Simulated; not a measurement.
# The cluster C₅H₅−: single points with varied inputs

How do the results and run time of the cluster C₅H₅− respond when the settings are drawn wide?

Method: the settings change from run to run; program: unnamed code, Gaussian basis.

### 1 The geometry

An earlier PBE-D4/def2-SVPD relaxation fixed the geometry.

10 atoms, charge -1, spin multiplicity 1.

Atoms are counted from 1 here; the program's logs count them from 0.

Bond lengths: C1–C3 1.424 Å, C1–C5 1.424 Å, C1–H6 1.102 Å, C2–C4 1.424 Å, C2–C5 1.424 Å, C2–H9 1.102 Å, C3–C4 1.424 Å, C3–H10 1.102 Å, C4–H7 1.102 Å, C5–H8 1.102 Å. Angles: C3–C1–C5 108.0°, C3–C1–H6 126.0°, C5–C1–H6 126.0°, C4–C2–C5 108.0°, C4–C2–H9 126.0°, C5–C2–H9 126.0°, C1–C3–C4 108.0°, C1–C3–H10 126.0°, C4–C3–H10 126.0°, C2–C4–C3 108.0°, C2–C4–H7 126.0°, C3–C4–H7 126.0°, C1–C5–C2 108.0°, C1–C5–H8 126.0°, C2–C5–H8 126.0°.

As a file:

```xyz
10
C5H5
C    -1.1219   -0.4503    0.0734
C     0.6540    1.0170    0.0691
C     0.0636   -1.1952   -0.1851
C     1.1611   -0.2883   -0.1878
C    -0.7570    0.9168    0.2305
H    -2.1425   -0.8597    0.1402
H     2.2175   -0.5507   -0.3586
H    -1.4456    1.7508    0.4401
H     1.2491    1.9420    0.1319
H     0.1216   -2.2824   -0.3537
```

### 2 B2GP-PLYP/def2-SVP


in.yaml

```yaml
crystal:
  periodic: [false, false, false]
  atoms:
    - {symbol: C, position_ang: [-1.121861, -0.450341, 0.073393]}
    - {symbol: C, position_ang: [0.654018, 1.016964, 0.069066]}
    - {symbol: C, position_ang: [0.063600, -1.195171, -0.185124]}
    - {symbol: C, position_ang: [1.161144, -0.288326, -0.187797]}
    - {symbol: C, position_ang: [-0.756959, 0.916809, 0.230516]}
    - {symbol: H, position_ang: [-2.142533, -0.859696, 0.140169]}
    - {symbol: H, position_ang: [2.217463, -0.550692, -0.358574]}
    - {symbol: H, position_ang: [-1.445609, 1.750841, 0.440128]}
    - {symbol: H, position_ang: [1.249115, 1.942006, 0.131883]}
    - {symbol: H, position_ang: [0.121622, -2.282384, -0.353660]}
basis:
  gaussian: {orbitals: def2-SVP}
total_charge: -1
hamiltonian: {xc: {name: B2GP-PLYP}}
accuracy: high
scf: {omitted_lower_state_checks: [starts]}
```

The run is started by

```console
> dft run in.yaml --threads 4 --pin off --events-out ev --progress --plain --max-ram 3916MiB
```

Log:

```text
Functional definition: B2GP-PLYP
  name "B2GP-PLYP"
  cite "Karton, Tarnopolsky, Lamère, Schatz & Martin, J. Phys. Chem. A 112, 12868 (2008) doi:10.1021/jp801805p"
  cite "Becke, Phys. Rev. A 38, 3098 (1988) doi:10.1103/PhysRevA.38.3098"
  cite "Lee, Yang & Parr, Phys. Rev. B 37, 785 (1988) doi:10.1103/PhysRevB.37.785"
  parameter a = 0.65
  parameter c = 0.36
  exchange = (1 - a)*b88_x + a*exact_x
  correlation = (1 - c)*lyp_c + c*(mp2_os + mp2_ss)
these checks for a lower state are left out or cut short: starts
2322 factors; integrals over basis functions are off by at most 3.4e-9 eV
mean field evaluation 1: about -5245.1815 eV, gradient 2.2e1 eV
mean field evaluation 2: about -5245.1880 eV, gradient 2.2e1 eV
mean field evaluation 4: about -5246.7114 eV, gradient 2.9e0 eV
mean field evaluation 8: about -5246.7334 eV, gradient 3.1e-3 eV
mean field evaluation 16: about -5246.7334 eV, gradient 8.9e-8 eV
mean field -5246.73342376 eV, -192.8138969596 hartree, gradient 3.1e-8 eV, S^2 0.000000; 0 other end points of the search recorded, 0 dependent functions left out
5 core orbitals not correlated: weight in the atoms' cores, before any rotation towards them, 1.000 or more for the frozen orbitals, at most 0.000 for the correlated occupied ones
reference -5246.73344450 eV, -192.8138977218 hartree; 13, 13 occupied and 77, 77 virtual orbitals, 2322 factors
second order -21.46552279 eV of doubles, -0.00000000 eV of singles
Total energy: -5254.46103271 eV, -193.0978813504 hartree
Checks for a lower state left out: starts
```

Run time: 6.5 s. Hardware: 4 threads of Intel Xeon at 2.50GHz, shared host.

### 3 PBE0/x2c-TZVPPall

Options: atoms shaken by 0.08 Å, D3(BJ) dispersion.

in.yaml

```yaml
crystal:
  periodic: [false, false, false]
  atoms:
    - {symbol: C, position_ang: [-1.070964, -0.370717, -0.092443]}
    - {symbol: C, position_ang: [0.667100, 0.997393, -0.006209]}
    - {symbol: C, position_ang: [0.058486, -1.187643, -0.056221]}
    - {symbol: C, position_ang: [1.276328, -0.371875, -0.112998]}
    - {symbol: C, position_ang: [-0.817941, 0.893410, 0.195395]}
    - {symbol: H, position_ang: [-2.070814, -0.791159, 0.049757]}
    - {symbol: H, position_ang: [2.307089, -0.530028, -0.275603]}
    - {symbol: H, position_ang: [-1.429334, 1.694384, 0.506142]}
    - {symbol: H, position_ang: [1.073993, 1.961858, 0.141808]}
    - {symbol: H, position_ang: [-0.005131, -2.136009, -0.379201]}
basis:
  gaussian: {orbitals: x2c-TZVPPall}
total_charge: -1
hamiltonian: {xc: {name: PBE0}, dispersion: d3bj}
output: {forces: true}
```

Same command.

Log:

```text
Functional definition: PBE0
  name "PBE0"
  cite "Adamo & Barone, J. Chem. Phys. 110, 6158 (1999) doi:10.1063/1.478522"
  cite "Perdew, Burke & Ernzerhof, Phys. Rev. Lett. 77, 3865 (1996) doi:10.1103/PhysRevLett.77.3865"
  parent pbe
  parameter a = 0.25
  parameter kappa = 0.804
  parameter beta = 0.06672455060314922
  exchange = (1 - a)*pbe_x(kappa = kappa, mu = beta*pi^2/3) + a*exact_x
  correlation = pbe_c(beta = beta)
1195 factors; their error is unknown
mean field evaluation 1: about -5257.2846 eV, gradient 4.4e1 eV
mean field evaluation 2: about -5253.1456 eV, gradient 6.0e1 eV
mean field evaluation 4: about -5262.1622 eV, gradient 3.0e0 eV
mean field evaluation 8: about -5262.1816 eV, gradient 4.5e-2 eV
mean field evaluation 16: about -5262.1856 eV, gradient 1.1e-3 eV
mean field -5262.18556292 eV, -193.3817525999 hartree, gradient 2.1e-5 eV, S^2 0.000000; 0 other end points of the search recorded, 0 dependent functions left out
the calculation of the forces begins
reference -5262.18559255 eV, -193.3817536886 hartree; 18, 18 occupied and 207, 207 virtual orbitals, 1195 factors
Total energy: -5262.36840754 eV, -193.3884720157 hartree
Relativity: scalar
Atom 0 at    -1.070964    -0.370717    -0.092443 Å, force    -2.425859    -3.630128     1.584891 eV/Å
Atom 1 at     0.667100     0.997393    -0.006209 Å, force    -1.487239    -2.147734     1.047204 eV/Å
Atom 2 at     0.058486    -1.187643    -0.056221 Å, force     2.485174     2.997171    -0.842127 eV/Å
Atom 3 at     1.276328    -0.371875    -0.112998 Å, force    -5.203885     3.343386     0.609108 eV/Å
Atom 4 at    -0.817941     0.893410     0.195395 Å, force     5.325387     2.350903    -1.251321 eV/Å
Atom 5 at    -2.070814    -0.791159     0.049757 Å, force     0.005582    -0.216449    -0.291272 eV/Å
Atom 6 at     2.307089    -0.530028    -0.275603 Å, force     0.818285    -0.613213    -0.100183 eV/Å
Atom 7 at    -1.429334     1.694384     0.506142 Å, force    -0.752960     0.772124    -0.029921 eV/Å
Atom 8 at     1.073993     1.961858     0.141808 Å, force     1.210896     0.785198     0.099102 eV/Å
Atom 9 at    -0.005131    -2.136009    -0.379201 Å, force     0.024620    -3.641258    -0.825481 eV/Å
Dipole moment:    -0.061145     0.022434     0.014821 e Å
```

Run time: 8.1 s. Hardware: 4 threads of Intel Xeon at 2.50GHz, shared host.

Largest force 6.215 eV/Å.

### 4 PBE/def2-TZVPD

Set apart from the defaults: multiplicity 3.

in.yaml

```yaml
crystal:
  periodic: [false, false, false]
  atoms:
    - {symbol: C, position_ang: [-1.121861, -0.450341, 0.073393]}
    - {symbol: C, position_ang: [0.654018, 1.016964, 0.069066]}
    - {symbol: C, position_ang: [0.063600, -1.195171, -0.185124]}
    - {symbol: C, position_ang: [1.161144, -0.288326, -0.187797]}
    - {symbol: C, position_ang: [-0.756959, 0.916809, 0.230516]}
    - {symbol: H, position_ang: [-2.142533, -0.859696, 0.140169]}
    - {symbol: H, position_ang: [2.217463, -0.550692, -0.358574]}
    - {symbol: H, position_ang: [-1.445609, 1.750841, 0.440128]}
    - {symbol: H, position_ang: [1.249115, 1.942006, 0.131883]}
    - {symbol: H, position_ang: [0.121622, -2.282384, -0.353660]}
basis:
  gaussian: {orbitals: def2-TZVPD}
total_charge: -1
magnetization: {spin_polarized: true, initial_magnetization: 2}
hamiltonian: {xc: {name: PBE}}
scf: {omitted_lower_state_checks: [starts]}
output: {forces: true}
```

Same command.

Log:

```text
Functional definition: PBE
  name "PBE"
  cite "Perdew, Burke & Ernzerhof, Phys. Rev. Lett. 77, 3865 (1996) doi:10.1103/PhysRevLett.77.3865"
  parent pbe
  parameter kappa = 0.804
  parameter beta = 0.06672455060314922
  exchange = pbe_x(kappa = kappa, mu = beta*pi^2/3)
  correlation = pbe_c(beta = beta)
these checks for a lower state are left out or cut short: starts
1125 factors; their error is unknown
mean field evaluation 1: about -5247.2635 eV, gradient 4.1e1 eV
mean field evaluation 2: about -5175.0727 eV, gradient 1.1e2 eV
mean field evaluation 4: about -5254.0637 eV, gradient 2.4e1 eV
mean field evaluation 8: about -5257.8633 eV, gradient 1.4e0 eV
mean field evaluation 16: about -5257.8194 eV, gradient 5.8e-1 eV
mean field evaluation 32: about -5257.8218 eV, gradient 8.1e-3 eV
mean field evaluation 64: about -5257.8220 eV, gradient 3.3e-5 eV
a density is far from that of the atoms, so the factors are made again for it
1648 factors; integrals over basis functions are off by at most 9.7e-4 eV
mean field evaluation 96: about -5257.8218 eV, gradient 2.5e-9 eV
mean field evaluation 128: about -5257.8218 eV, gradient 1.2e-9 eV
mean field -5257.82182701 eV, -193.2213882630 hartree, gradient 1.0e-9 eV, S^2 2.010734; 0 other end points of the search recorded, 0 dependent functions left out
the calculation of the forces begins
reference -5257.82187397 eV, -193.2213899887 hartree; 19, 17 occupied and 211, 213 virtual orbitals, 1648 factors
Total energy: -5257.82187397 eV, -193.2213899887 hartree
Atom 0 at    -1.121861    -0.450341     0.073393 Å, force     0.497253    -1.461524    -0.278654 eV/Å
Atom 1 at     0.654018     1.016964     0.069066 Å, force     1.556820    -0.912709    -0.329629 eV/Å
Atom 2 at     0.063600    -1.195171    -0.185124 Å, force    -2.642000    -0.094803     0.315663 eV/Å
Atom 3 at     1.161144    -0.288326    -0.187797 Å, force     0.629399     2.674531     0.318130 eV/Å
Atom 4 at    -0.756959     0.916809     0.230516 Å, force    -0.029941    -0.214860    -0.028553 eV/Å
Atom 5 at    -2.142533    -0.859696     0.140169 Å, force     0.303184     0.115385    -0.020726 eV/Å
Atom 6 at     2.217463    -0.550692    -0.358574 Å, force    -0.218490     0.058851     0.035870 eV/Å
Atom 7 at    -1.445609     1.750841     0.440128 Å, force     0.088894    -0.107719    -0.026928 eV/Å
Atom 8 at     1.249115     1.942006     0.131883 Å, force    -0.169264    -0.271463    -0.019092 eV/Å
Atom 9 at     0.121622    -2.282384    -0.353660 Å, force    -0.015854     0.214311     0.033920 eV/Å
Dipole moment:     0.001859    -0.000817    -0.000347 e Å
Checks for a lower state left out: starts
```

It took 2.7 min on 4 threads of Intel Xeon at 2.50GHz, shared host; peak memory 0.77 GiB.

Largest force 2.766 eV/Å, ⟨S²⟩ 2.011.

### 5 All runs side by side

| level | charge | multiplicity | geometry | functions | energy (eV) | time |
| --- | --- | --- | --- | --- | --- | --- |
| B2GP-PLYP/def2-SVP | -1 | 1 | relaxed | 95 | -5254.461 | 6.5 s |
| PBE0/x2c-TZVPPall | -1 | 1 | shaken | 225 | -5262.368 | 8.1 s |
| PBE/def2-TZVPD | -1 | 3 | relaxed | 230 | -5257.822 | 2.7 min |

### 6 Summary of results

```
quantity                      value
    runs                          3
quickest  B2GP-PLYP/def2-SVP, 6.5 s
 slowest    PBE/def2-TZVPD, 2.7 min
```

**Reading.** The runs differ in state or geometry as well as level, so their energies can't be set against each other. PBE/def2-TZVPD took 25 times as long as B2GP-PLYP/def2-SVP. The jobs differ in tasks and options as well as level.
